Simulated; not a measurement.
**AlH₄ (doublet): correlated methods under varied settings at scale of all distances = 2.403**

What do other methods and options give for AlH₄ (doublet) at this geometry, and how long do they take?

Method: the settings change from run to run; program: unnamed code, Gaussian basis.

20 further runs of the same task are left out: 5 for a known fault of the program, 10 that didn't finish, 5 set aside as unsound or not needed.

### Step 1. The geometry

The geometry derives from a PBE0/def2-TZVP stationary point (not a proven minimum). All distances are scaled together.

5 atoms, charge 0, spin multiplicity 2.

Atoms are counted from 1 here; the program's logs count them from 0.

No contacts short enough for the rule that draws bonds.

### Step 2. MP2 on UHF/6-31G

File in.yaml:

```yaml
crystal:
  periodic: [false, false, false]
  atoms:
    - {symbol: Al, position_ang: [-0.143860, 0.000352, -0.319042]}
    - {symbol: H, position_ang: [1.078280, 0.004329, 4.771809]}
    - {symbol: H, position_ang: [-0.761909, -0.021402, 4.701202]}
    - {symbol: H, position_ang: [1.762123, 3.324093, -0.453680]}
    - {symbol: H, position_ang: [1.772482, -3.316451, -0.478895]}
basis:
  gaussian: {orbitals: 6-31G}
magnetization: {spin_polarized: true, initial_magnetization: 1}
correlation: {method: mp2, electrons: all}
output: {forces: true}
```

Command:

```
> dft run in.yaml --threads 1 --pin off --events-out ev --progress --plain --max-ram 2393MiB
```

What it wrote, shortened:

```text
Functional definition: HF
  name "HF"
  cite "Fock, Z. Phys. 61, 126 (1930) doi:10.1007/BF01340294"
  parent pbe
[...]
269 factors; integrals over basis functions are off by at most 2.9e-4 eV
[...]
mean field -6635.68067207 eV, -243.8567668726 hartree, gradient 1.3e-7 eV, S^2 2.539855; 16 other end points of the search recorded, 0 dependent functions left out
reference -6635.68067207 eV, -243.8567668726 hartree; 9, 8 occupied and 12, 13 virtual orbitals, 269 factors
second order -0.60593544 eV of doubles, -0.00000000 eV of singles
[...]
Total energy: -6636.28660750 eV, -243.8790345891 hartree
Atom 0 at    -0.143860     0.000352    -0.319042 Å, force     0.101026     0.000263    -0.002588 eV/Å
Atom 1 at     1.078280     0.004329     4.771809 Å, force    -0.792893    -0.011069    -0.032806 eV/Å
Atom 2 at    -0.761909    -0.021402     4.701202 Å, force     0.792673     0.011079     0.027597 eV/Å
Atom 3 at     1.762123     3.324093    -0.453680 Å, force    -0.050324    -0.065078     0.003654 eV/Å
Atom 4 at     1.772482    -3.316451    -0.478895 Å, force    -0.050481     0.064804     0.004143 eV/Å
Dipole moment:    -0.047912    -0.000154     0.008766 e Å
```

It took 0.6 s on 1 thread of Arm Neoverse V2, shared host.

From the report: ⟨S²⟩ of the determinant 2.540 (pure doublet: 0.75). The determinant is far from a pure spin state, so its energy mixes those of several spin states (harmless only where they are near-degenerate, as at dissociation).

### Step 3. NEVPT4(SD)(3,9)/6-31G

in.yaml: that of step 2 with these lines changed.

```diff
@@ -10,4 +10,3 @@
   gaussian: {orbitals: 6-31G}
-magnetization: {spin_polarized: true, initial_magnetization: 1}
-correlation: {method: mp2, electrons: all}
-output: {forces: true}
+magnetization: {spin_polarized: false, initial_magnetization: 1}
+correlation: {method: fic_nevpt4_sd, electrons: valence, active_space: {window: {electrons: 3, orbitals: 9}, states: [{multiplicity: 2, weights: [0.5, 0.5, 0.5, 0.5]}, {multiplicity: 4, weights: [1]}]}}
```

Same command.

What it wrote, shortened:

```text
Functional definition: HF
  name "HF"
  cite "Fock, Z. Phys. 61, 126 (1930) doi:10.1007/BF01340294"
  parent pbe
[...]
411 factors; integrals over basis functions are off by at most 1.1e-7 eV
[...]
mean field -6632.04460799 eV, -243.7231439823 hartree, gradient 2.2e-6 eV, S^2 0.750000; 4 other end points of the search recorded, 0 dependent functions left out
reference -6632.04460799 eV, -243.7231439823 hartree; 9, 8 occupied and 12, 13 virtual orbitals, 411 factors
state -6634.08062970 eV, -243.7979664003 hartree
state -6634.00031941 eV, -243.7950150513 hartree
state -6633.86712336 eV, -243.7901201867 hartree
state -6633.85778293 eV, -243.7897769323 hartree
state -6634.08062970 eV, -243.7979664003 hartree; corrected -6636.84532210 eV, -243.8995669719 hartree
state -6634.00031941 eV, -243.7950150513 hartree; corrected -6636.75446465 eV, -243.8962280221 hartree
state -6633.86712336 eV, -243.7901201867 hartree; corrected -6636.62678540 eV, -243.8915358964 hartree
state -6633.85778293 eV, -243.7897769323 hartree; corrected -6636.61770013 eV, -243.8912020188 hartree
state -6633.87158513 eV, -243.7902841538 hartree
state -6633.87158513 eV, -243.7902841538 hartree; corrected -6636.63096093 eV, -243.8916893440 hartree
WARN: 4 active orbitals are nearly empty or full. The corrections depend on them more than the energy does, and are more stable in an active space without them
Total energy: -6636.68436569 eV, -243.8936519329 hartree
```

Wall time 9 s (1 thread of Arm Neoverse V2, shared host); peak memory 0.4 GiB.

From the report: 324 determinants; active occupations (of the averaged states) 1.03, 1.01, 0.67, 0.16, 0.13, 0.00, 0.00, 0.00, 0.00. The report marks this result as in doubt.

### Step 4. CISD/cc-pVDZ

in.yaml: that of step 3 with these lines changed.

```diff
@@ -9,4 +9,4 @@
 basis:
-  gaussian: {orbitals: 6-31G}
+  gaussian: {orbitals: cc-pVDZ}
 magnetization: {spin_polarized: false, initial_magnetization: 1}
-correlation: {method: fic_nevpt4_sd, electrons: valence, active_space: {window: {electrons: 3, orbitals: 9}, states: [{multiplicity: 2, weights: [0.5, 0.5, 0.5, 0.5]}, {multiplicity: 4, weights: [1]}]}}
+correlation: {active_space: {ras: {orbitals: [8, 1, 29], electrons: 17, max_holes: 2, max_particles: 2}, fixed_orbitals: true}}
```

Launched as before.

What it wrote:

```text
Functional definition: HF
  name "HF"
  cite "Fock, Z. Phys. 61, 126 (1930) doi:10.1007/BF01340294"
  parent pbe
  exchange = exact_x
  correlation = 0
358 factors; integrals over basis functions are off by at most 1.0e-3 eV
mean field evaluation 1: about -6630.9890 eV, gradient 6.9e0 eV
mean field evaluation 2: about -6630.9969 eV, gradient 6.9e0 eV
mean field evaluation 4: about -6631.6647 eV, gradient 5.0e-1 eV
mean field evaluation 8: about -6631.6714 eV, gradient 8.0e-2 eV
mean field evaluation 16: about -6632.8648 eV, gradient 4.2e-1 eV
mean field evaluation 32: about -6632.8699 eV, gradient 2.2e-6 eV
mean field -6632.87023835 eV, -243.7534853385 hartree, gradient 2.4e-6 eV, S^2 0.750000; 2 other end points of the search recorded, 0 dependent functions left out
reference -6632.87023835 eV, -243.7534853385 hartree; 9, 8 occupied and 29, 30 virtual orbitals, 358 factors
state -6637.17681493 eV, -243.9117491088 hartree
Total energy: -6637.17681493 eV, -243.9117491088 hartree
```

Run time: 12 s. Hardware: 1 thread of Arm Neoverse V2, shared host.

From the report: 139,470 determinants.

### Step 5. CCSD(T) on UHF/def2-SVPD

in.yaml: that of step 4 with these lines changed.

```diff
@@ -9,4 +9,6 @@
 basis:
-  gaussian: {orbitals: cc-pVDZ}
-magnetization: {spin_polarized: false, initial_magnetization: 1}
-correlation: {active_space: {ras: {orbitals: [8, 1, 29], electrons: 17, max_holes: 2, max_particles: 2}, fixed_orbitals: true}}
+  gaussian: {orbitals: def2-SVPD}
+magnetization: {spin_polarized: true, initial_magnetization: 1}
+correlation: {method: ccsd_t, electrons: valence}
+scf: {lower_state_search: light}
+output: {forces: true}
```

Launched as before.

What it wrote, shortened:

```text
Functional definition: HF
  name "HF"
  cite "Fock, Z. Phys. 61, 126 (1930) doi:10.1007/BF01340294"
  parent pbe
[...]
528 factors; integrals over basis functions are off by at most 1.4e-3 eV
[...]
mean field -6634.06378319 eV, -243.7973473023 hartree, gradient 2.0e-6 eV, S^2 2.556717; 35 other end points of the search recorded, 0 dependent functions left out
determinant -6634.06378319 eV, -243.7973473023 hartree, with singles and doubles -6635.74669434 eV, -243.8591931464 hartree
determinant -6634.06368184 eV, -243.7973435777 hartree, with singles and doubles -6635.74635974 eV, -243.8591808502 hartree
determinant -6634.04155768 eV, -243.7965305297 hartree, with singles and doubles -6635.72956438 eV, -243.8585636321 hartree
determinant -6634.04153209 eV, -243.7965295894 hartree, with singles and doubles -6635.72966309 eV, -243.8585672594 hartree
[...]
reference -6634.06378319 eV, -243.7973473023 hartree; 4, 3 occupied and 47, 48 virtual orbitals, 528 factors
second order -0.97116894 eV of doubles, -0.00000000 eV of singles
cycle   1  -2.01253041 eV  change   -2.4e-6 eV  update   4.9e-6
[...]
cycle  14  -2.01254785 eV  change   -3.7e-8 eV  update   2.1e-8
perturbative correction -0.03981541 eV, -0.0014631894 hartree
[...]
Total energy: -6636.11614646 eV, -243.8727702612 hartree
Atom 0 at    -0.143860     0.000352    -0.319042 Å, force     0.258255     0.000833    -0.010308 eV/Å
Atom 1 at     1.078280     0.004329     4.771809 Å, force    -1.999775    -0.027909    -0.082060 eV/Å
Atom 2 at    -0.761909    -0.021402     4.701202 Å, force     1.998931     0.027920     0.072661 eV/Å
Atom 3 at     1.762123     3.324093    -0.453680 Å, force    -0.128519    -0.182512     0.009169 eV/Å
Atom 4 at     1.772482    -3.316451    -0.478895 Å, force    -0.128892     0.181669     0.010538 eV/Å
Dipole moment:    -0.188753    -0.000659     0.025832 e Å
```

Wall time 50 s (1 thread of Arm Neoverse V2, shared host); peak memory 0.26 GiB.

From the report: ⟨S²⟩ of the determinant 2.557 (pure doublet: 0.75); correlation -2.0524 eV; T1 0.121; largest double amplitude 0.40. The determinant is far from a pure spin state, so its energy mixes those of several spin states (harmless only where they are near-degenerate, as at dissociation).

### Step 6. All runs side by side

 † marks a result that the program doubts.

| level | correlated | functions | energy (eV) | time |
| --- | --- | --- | --- | --- |
| MP2 on UHF/6-31G | all | 21 | -6636.2866 | 0.6 s |
| NEVPT4(SD)(3,9)/6-31G (mean of several states) † | valence | 21 | -6636.6844 | 9 s |
| CISD/cc-pVDZ | all | 38 | -6637.1768 | 12 s |
| CCSD(T) on UHF/def2-SVPD | valence | 56 | -6636.1161 | 50 s |

### Step 7. What came out

| quantity | value |
| --- | --- |
| runs | 4 |
| quickest | MP2 on UHF/6-31G, 0.6 s |
| slowest | CCSD(T) on UHF/def2-SVPD, 50 s |

What this shows: Total energies in different bases, with other cores or another treatment of relativity can't be set against each other. CCSD(T) on UHF/def2-SVPD took 83 times as long as MP2 on UHF/6-31G; the jobs differ in more than the method.
